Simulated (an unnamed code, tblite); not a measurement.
**The cluster NbS₂−: which spin state is lowest**

Is the singlet the ground state of the cluster NbS₂−? Other spin states are computed and compared level by level.

The runs use the unnamed code, Gaussian basis; as each input shows.

Plan: triplet, relaxed (GFN1-xTB, GFN2-xTB, PBE0-D4/def2-TZVPD, PBE-D4/def2-TZVPD, r2SCAN-D4/def2-TZVPD, ωB97M-V/def2-TZVPD, HF/def2-TZVPD, revPBE-D4/def2-TZVPD, BHLYP-D4/def2-TZVPD, LC-ωPBE/def2-TZVPD, CCSD(T)/def2-TZVPPD, MP2/def2-TZVPD, RPA/def2-TZVPD); quintet, relaxed (GFN1-xTB, GFN2-xTB, PBE0-D4/def2-TZVPD, PBE-D4/def2-TZVPD, r2SCAN-D4/def2-TZVPD, ωB97M-V/def2-TZVPD, HF/def2-TZVPD, revPBE-D4/def2-TZVPD, BHLYP-D4/def2-TZVPD, LC-ωPBE/def2-TZVPD, CCSD(T)/def2-TZVPPD, MP2/def2-TZVPD, RPA/def2-TZVPD); broken-symmetry singlet, at the geometry of the singlet (PBE0-D4/def2-TZVPD, PBE-D4/def2-TZVPD, r2SCAN-D4/def2-TZVPD); the singlet's energies come from earlier runs.

2 further runs of the same task are left out: 2 set aside as unsound or not needed. Runs told in other sessions of the task aren't counted.

### 1 The relaxed structure

The singlet was relaxed beforehand with B3LYP-D4/def2-TZVPD. At that level it is the lowest of the isomers that a small search found.

3 atoms, charge -1, spin multiplicity 1.

Atoms are counted from 1 here; the program's logs count them from 0.

Bond lengths: Nb1–S2 2.179 Å, Nb1–S3 2.179 Å. Angles: S2–Nb1–S3 112.5°.

Nb takes a core potential in the def2 sets. No spin-orbit coupling is included. The ion is computed in the gas phase, without counter-ions or solvent.

### 2 Relaxing the triplet

File in.yaml:

```yaml
crystal:
  periodic: [false, false, false]
  atoms:
    - {symbol: Nb, position_ang: [0.608371, 0.129135, 0.514369]}
    - {symbol: S, position_ang: [0.855413, 0.011004, -1.647680]}
    - {symbol: S, position_ang: [-1.463783, -0.140139, 1.133321]}
basis:
  gaussian: {orbitals: def2-TZVPD}
total_charge: -1
magnetization: {spin_polarized: true, initial_magnetization: 2}
hamiltonian: {xc: {name: B3LYP}, dispersion: d4}
scf: {lower_state_search: "off"}
output: {orbitals: {seedname: orbitals}}
relax: {f_tol: 0.02, max_steps: 100}
```

Command:

```bash
> dft run in.yaml --threads 4 --pin off --events-out ev --progress --plain --max-ram 3916MiB
```

What it wrote (excerpt; [...] marks lines left out):

```text
Functional definition: B3LYP
  name "B3LYP"
  cite "Stephens, Devlin, Chabalowski & Frisch, J. Phys. Chem. 98, 11623 (1994) doi:10.1021/j100096a001"
  cite "Becke, Phys. Rev. A 38, 3098 (1988) doi:10.1103/PhysRevA.38.3098"
  cite "Lee, Yang & Parr, Phys. Rev. B 37, 785 (1988) doi:10.1103/PhysRevB.37.785"
  cite "Vosko, Wilk & Nusair, Can. J. Phys. 58, 1200 (1980) doi:10.1139/p80-159"
[...]
963 factors; their error is unknown
[...]
mean field -23226.60112530 eV, -853.5618477991 hartree, gradient 7.7e-6 eV, S^2 2.017077; 0 other end points of the search recorded, 0 dependent functions left out
[...]
reference -23226.60132520 eV, -853.5618551451 hartree; 24, 22 occupied and 108, 110 virtual orbitals, 963 factors
[...]
relax step   4: F+E_penalty+E_count = -23226.88081952 eV  Δ(F+E_penalty+E_count) = -2.050e-4 eV  max|allowed force component| = 1.540e-3 eV/Å  Δτ_max = 0.0056 Å  (24 SCF iters, accepted)
Total energy: -23226.88102006 eV, -853.5721337418 hartree
Atom 0 at     0.546253     0.115950     0.461849 Å, force    -0.000245    -0.000052    -0.000207 eV/Å
Atom 1 at     0.963736     0.022632    -1.714070 Å, force    -0.001076    -0.000052     0.001540 eV/Å
Atom 2 at    -1.509988    -0.138582     1.252230 Å, force     0.001321     0.000104    -0.001334 eV/Å
Dipole moment:     0.531962     0.112916     0.449763 e Å
Checks for a lower state left out: stability, starts, cluster_reference, orbital_swaps, neighbouring_geometries, increment
```

Wall time 12 s (4 threads of Arm Neoverse N1, shared host).

Step by step:

| step | energy from step 1 (eV) | largest force component (eV/Å) |
| --- | --- | --- |
| 1 | 0.0000 | 0.7240 |
| 2 | -0.0632 | 0.1948 |
| 3 | -0.0650 | 0.0524 |
| 4 | -0.0652 | 0.0015 |

Close pairs (by a distance rule), those that changed most:

| bond | before (Å) | after (Å) | change (Å) |
| --- | --- | --- | --- |
| Nb1–S2 | 2.179 | 2.218 | +0.038 |
| Nb1–S3 | 2.179 | 2.218 | +0.038 |

### 3 Triplet, first pass, PBE0-D4/def2-SVP

start.molden holds the orbitals of an earlier run on this state, given as this run's starting guess.

File in.yaml:

```yaml
crystal:
  periodic: [false, false, false]
  atoms:
    - {symbol: Nb, position_ang: [0.546253, 0.115950, 0.461849]}
    - {symbol: S, position_ang: [0.963736, 0.022632, -1.714070]}
    - {symbol: S, position_ang: [-1.509988, -0.138582, 1.252230]}
basis:
  gaussian: {orbitals: def2-SVP, initial_orbitals: start.molden}
total_charge: -1
magnetization: {spin_polarized: true, initial_magnetization: 2}
hamiltonian: {xc: pbe0, dispersion: d4}
output: {orbitals: {seedname: orbitals}}
```

Same command.

What it wrote (excerpt; [...] marks lines left out):

```text
Functional definition: PBE0
  name "PBE0"
  cite "Adamo & Barone, J. Chem. Phys. 110, 6158 (1999) doi:10.1063/1.478522"
  cite "Perdew, Burke & Ernzerhof, Phys. Rev. Lett. 77, 3865 (1996) doi:10.1103/PhysRevLett.77.3865"
  parent pbe
[...]
643 factors; integrals over basis functions are off by at most 7.8e-4 eV
[...]
mean field -23209.41045934 eV, -852.9301024774 hartree, gradient 1.0e-5 eV, S^2 2.036219; 4 other end points of the search recorded, 0 dependent functions left out
reference -23209.41049243 eV, -852.9301036934 hartree; 24, 22 occupied and 43, 45 virtual orbitals, 643 factors
Total energy: -23209.51610870 eV, -852.9339850195 hartree
```

It took 6.5 s on 4 threads of Arm Neoverse N1, shared host.

HOMO -0.84 eV, LUMO 1.74 eV (over both spins); ⟨S²⟩ 2.036 (pure: 2.00).

### 4 Triplet, GFN1-xTB

Tight binding, by tblite at 300 K electronic temperature and without a spin-polarisation term:

```python
tblite.interface.Calculator('GFN1-xTB', numbers, positions, charge=-1, uhf=2).singlepoint()
```

Energy -258.2228 eV.

### 5 Triplet, GFN2-xTB

Tight binding, by tblite at 300 K electronic temperature and without a spin-polarisation term:

```python
tblite.interface.Calculator('GFN2-xTB', numbers, positions, charge=-1, uhf=2).singlepoint()
```

Energy -234.3026 eV.

### 6 Triplet, PBE0-D4/def2-TZVPD

Edit in.yaml of step 3 so:

```diff
@@ -7,3 +7,3 @@
 basis:
-  gaussian: {orbitals: def2-SVP, initial_orbitals: start.molden}
+  gaussian: {orbitals: def2-TZVPD, initial_orbitals: start.molden}
 total_charge: -1
@@ -11,2 +11,3 @@
 hamiltonian: {xc: pbe0, dispersion: d4}
+scf: {omitted_lower_state_checks: [starts]}
 output: {orbitals: {seedname: orbitals}}
```

Launched as before.

What it wrote (excerpt; [...] marks lines left out):

```text
Functional definition: PBE0
  name "PBE0"
  cite "Adamo & Barone, J. Chem. Phys. 110, 6158 (1999) doi:10.1063/1.478522"
  cite "Perdew, Burke & Ernzerhof, Phys. Rev. Lett. 77, 3865 (1996) doi:10.1103/PhysRevLett.77.3865"
  parent pbe
[...]
1001 factors; their error is unknown
[...]
mean field -23217.33067102 eV, -853.2211648880 hartree, gradient 6.4e-6 eV, S^2 2.035209; 0 other end points of the search recorded, 0 dependent functions left out
reference -23217.33070421 eV, -853.2211661078 hartree; 24, 22 occupied and 108, 110 virtual orbitals, 1001 factors
Total energy: -23217.43632048 eV, -853.2250474340 hartree
Checks for a lower state left out: starts
```

Wall time 9 s (4 threads of Arm Neoverse N1, shared host).

HOMO -1.07 eV, LUMO 1.49 eV (over both spins); ⟨S²⟩ 2.035 (pure: 2.00).

### 7 Triplet, PBE-D4/def2-TZVPD

Edit in.yaml of step 6 so:

```diff
@@ -10,3 +10,3 @@
 magnetization: {spin_polarized: true, initial_magnetization: 2}
-hamiltonian: {xc: pbe0, dispersion: d4}
+hamiltonian: {xc: pbe, dispersion: d4}
 scf: {omitted_lower_state_checks: [starts]}
```

The command is unchanged.

What it wrote (excerpt; [...] marks lines left out):

```text
Functional definition: PBE
  name "PBE"
  cite "Perdew, Burke & Ernzerhof, Phys. Rev. Lett. 77, 3865 (1996) doi:10.1103/PhysRevLett.77.3865"
  parent pbe
[...]
904 factors; their error is unknown
[...]
mean field -23216.81194129 eV, -853.2021019222 hartree, gradient 1.0e-6 eV, S^2 2.026039; 0 other end points of the search recorded, 0 dependent functions left out
reference -23216.81198331 eV, -853.2021034664 hartree; 24, 22 occupied and 108, 110 virtual orbitals, 904 factors
Total energy: -23216.93465376 eV, -853.2066115223 hartree
Checks for a lower state left out: starts
```

Run time: 7 s. Hardware: 4 threads of Arm Neoverse N1, shared host.

Report: HOMO 0.23 eV, LUMO 0.71 eV (over both spins); ⟨S²⟩ 2.026 (pure: 2.00). Doubts: highest occupied level lies above zero.

### 8 Triplet, r2SCAN-D4/def2-TZVPD

Edit in.yaml of step 7 so:

```diff
@@ -10,3 +10,3 @@
 magnetization: {spin_polarized: true, initial_magnetization: 2}
-hamiltonian: {xc: pbe, dispersion: d4}
+hamiltonian: {xc: r2scan, dispersion: d4}
 scf: {omitted_lower_state_checks: [starts]}
```

Same command.

What it wrote (excerpt; [...] marks lines left out):

```text
Functional definition: r2SCAN
  name "r2SCAN"
  cite "Furness, Kaplan, Ning, Perdew & Sun, J. Phys. Chem. Lett. 11, 8208 (2020) doi:10.1021/acs.jpclett.0c02405"
  cite "Furness, Kaplan, Ning, Perdew & Sun, J. Phys. Chem. Lett. 11, 9248 (2020) doi:10.1021/acs.jpclett.0c03077"
  parent r2scan
[...]
904 factors; their error is unknown
[...]
mean field -23224.80305745 eV, -853.4957700243 hartree, gradient 2.4e-6 eV, S^2 2.037756; 0 other end points of the search recorded, 0 dependent functions left out
reference -23224.80310033 eV, -853.4957716000 hartree; 24, 22 occupied and 108, 110 virtual orbitals, 904 factors
Total energy: -23224.82760767 eV, -853.4966722282 hartree
Checks for a lower state left out: starts
```

Run time: 16 s. Hardware: 4 threads of Arm Neoverse N1, shared host.

HOMO -0.18 eV, LUMO 0.81 eV (over both spins); ⟨S²⟩ 2.038 (pure: 2.00).

### 9 Triplet, ωB97M-V/def2-TZVPD

Edit in.yaml of step 8 so:

```diff
@@ -10,3 +10,3 @@
 magnetization: {spin_polarized: true, initial_magnetization: 2}
-hamiltonian: {xc: r2scan, dispersion: d4}
+hamiltonian: {xc: {name: wB97M-V}}
 scf: {omitted_lower_state_checks: [starts]}
```

Same command.

What it wrote (excerpt; [...] marks lines left out):

```text
Functional definition: wB97M-V
  name "wB97M-V"
  cite "Mardirossian & Head-Gordon, J. Chem. Phys. 144, 214110 (2016) doi:10.1063/1.4952647"
  cite "Becke, J. Chem. Phys. 107, 8554 (1997) doi:10.1063/1.475007"
  cite "Vydrov & Van Voorhis, J. Chem. Phys. 133, 244103 (2010) doi:10.1063/1.3521275"
  # Of w^i u^j: cxij and so on, Table III.
[...]
  gx(w, u) = 1 - cx + cx01*u + cx10*w
[...]
934 factors; their error is unknown
207 factors; integrals over basis functions are off by at most 5.9e-5 eV
[...]
mean field -23221.38705554 eV, -853.3702342698 hartree, gradient 5.2e-6 eV, S^2 2.023346; 0 other end points of the search recorded, 0 dependent functions left out
reference -23221.38710014 eV, -853.3702359085 hartree; 24, 22 occupied and 108, 110 virtual orbitals, 934 factors
Total energy: -23221.38710014 eV, -853.3702359085 hartree
Checks for a lower state left out: starts
```

It took 38 s on 4 threads of Arm Neoverse N1, shared host; peak memory 0.7 GiB.

Report: HOMO -3.24 eV, LUMO 2.96 eV (over both spins); ⟨S²⟩ 2.023 (pure: 2.00).

### 10 Triplet, HF/def2-TZVPD

Edit in.yaml of step 9 so:

```diff
@@ -10,3 +10,3 @@
 magnetization: {spin_polarized: true, initial_magnetization: 2}
-hamiltonian: {xc: {name: wB97M-V}}
+hamiltonian: {xc: hf}
 scf: {omitted_lower_state_checks: [starts]}
```

Launched as before.

What it wrote (excerpt; [...] marks lines left out):

```text
Functional definition: HF
  name "HF"
  cite "Fock, Z. Phys. 61, 126 (1930) doi:10.1007/BF01340294"
  parent pbe
[...]
1207 factors; their error is unknown
[...]
mean field -23172.69730505 eV, -851.5809189422 hartree, gradient 4.6e-6 eV, S^2 2.139180; 0 other end points of the search recorded, 0 dependent functions left out
reference -23172.69730505 eV, -851.5809189422 hartree; 24, 22 occupied and 108, 110 virtual orbitals, 1207 factors
Total energy: -23172.69730505 eV, -851.5809189422 hartree
Checks for a lower state left out: starts
```

Run time: 4 s. Hardware: 4 threads of Arm Neoverse N1, shared host.

Report: HOMO -3.80 eV, LUMO 3.99 eV (over both spins); ⟨S²⟩ 2.139 (pure: 2.00).

### 11 Triplet, revPBE-D4/def2-TZVPD

Edit in.yaml of step 10 so:

```diff
@@ -10,3 +10,3 @@
 magnetization: {spin_polarized: true, initial_magnetization: 2}
-hamiltonian: {xc: hf}
+hamiltonian: {xc: {name: revPBE}, dispersion: d4}
 scf: {omitted_lower_state_checks: [starts]}
```

Same command.

What it wrote (excerpt; [...] marks lines left out):

```text
Functional definition: revPBE
  name "revPBE"
  cite "Zhang & Yang, Phys. Rev. Lett. 80, 890 (1998) doi:10.1103/PhysRevLett.80.890"
  cite "Perdew, Burke & Ernzerhof, Phys. Rev. Lett. 77, 3865 (1996) doi:10.1103/PhysRevLett.77.3865"
[...]
904 factors; their error is unknown
[...]
mean field -23222.89046219 eV, -853.4254834449 hartree, gradient 5.4e-6 eV, S^2 2.028436; 0 other end points of the search recorded, 0 dependent functions left out
reference -23222.89051397 eV, -853.4254853477 hartree; 24, 22 occupied and 108, 110 virtual orbitals, 904 factors
Total energy: -23223.13707474 eV, -853.4345462890 hartree
Checks for a lower state left out: starts
```

Run time: 6.5 s. Hardware: 4 threads of Arm Neoverse N1, shared host.

From the report: HOMO 0.26 eV, LUMO 0.79 eV (over both spins); ⟨S²⟩ 2.028 (pure: 2.00). Doubts: highest occupied level lies above zero.

### 12 Triplet, BHLYP-D4/def2-TZVPD

Edit in.yaml of step 11 so:

```diff
@@ -10,3 +10,3 @@
 magnetization: {spin_polarized: true, initial_magnetization: 2}
-hamiltonian: {xc: {name: revPBE}, dispersion: d4}
+hamiltonian: {xc: {name: BHLYP}, dispersion: d4}
 scf: {omitted_lower_state_checks: [starts]}
```

Launched as before.

What it wrote (excerpt; [...] marks lines left out):

```text
Functional definition: BHLYP
  name "BHLYP"
  cite "Becke, J. Chem. Phys. 98, 1372 (1993) doi:10.1063/1.464304"
  cite "Becke, Phys. Rev. A 38, 3098 (1988) doi:10.1103/PhysRevA.38.3098"
  cite "Lee, Yang & Parr, Phys. Rev. B 37, 785 (1988) doi:10.1103/PhysRevB.37.785"
[...]
1130 factors; their error is unknown
[...]
mean field -23221.94646339 eV, -853.3907921290 hartree, gradient 4.8e-6 eV, S^2 2.024198; 0 other end points of the search recorded, 0 dependent functions left out
reference -23221.94660027 eV, -853.3907971590 hartree; 24, 22 occupied and 108, 110 virtual orbitals, 1130 factors
Total energy: -23222.16295979 eV, -853.3987482247 hartree
Checks for a lower state left out: starts
```

Wall time 11 s (4 threads of Arm Neoverse N1, shared host); peak memory 0.55 GiB.

From the report: HOMO -2.16 eV, LUMO 2.24 eV (over both spins); ⟨S²⟩ 2.024 (pure: 2.00).

### 13 Triplet, LC-ωPBE/def2-TZVPD

Edit in.yaml of step 12 so:

```diff
@@ -10,3 +10,3 @@
 magnetization: {spin_polarized: true, initial_magnetization: 2}
-hamiltonian: {xc: {name: BHLYP}, dispersion: d4}
+hamiltonian: {xc: {name: LC-wPBE}}
 scf: {omitted_lower_state_checks: [starts]}
```

The command is unchanged.

What it wrote (excerpt; [...] marks lines left out):

```text
Functional definition: LC-wPBE
  name "LC-wPBE"
  cite "Vydrov & Scuseria, J. Chem. Phys. 125, 234109 (2006) doi:10.1063/1.2409292"
  cite "Heyd & Scuseria, J. Chem. Phys. 120, 7274 (2004) doi:10.1063/1.1668634"
  cite "Ernzerhof & Perdew, J. Chem. Phys. 109, 3313 (1998) doi:10.1063/1.476928"
  cite "Perdew, Burke & Ernzerhof, Phys. Rev. Lett. 77, 3865 (1996) doi:10.1103/PhysRevLett.77.3865"
  parent pbe
[...]
904 factors; their error is unknown
304 factors; integrals over basis functions are off by at most 4.6e-5 eV
[...]
mean field -23218.52538159 eV, -853.2650696916 hartree, gradient 8.7e-6 eV, S^2 2.042294; 0 other end points of the search recorded, 0 dependent functions left out
reference -23218.52538159 eV, -853.2650696918 hartree; 24, 22 occupied and 108, 110 virtual orbitals, 904 factors
Total energy: -23218.52538159 eV, -853.2650696918 hartree
Checks for a lower state left out: starts
```

Run time: 9 s. Hardware: 4 threads of Arm Neoverse N1, shared host.

Report: HOMO -3.75 eV, LUMO 3.44 eV (over both spins); ⟨S²⟩ 2.042 (pure: 2.00).

[end of part 1 of 3]
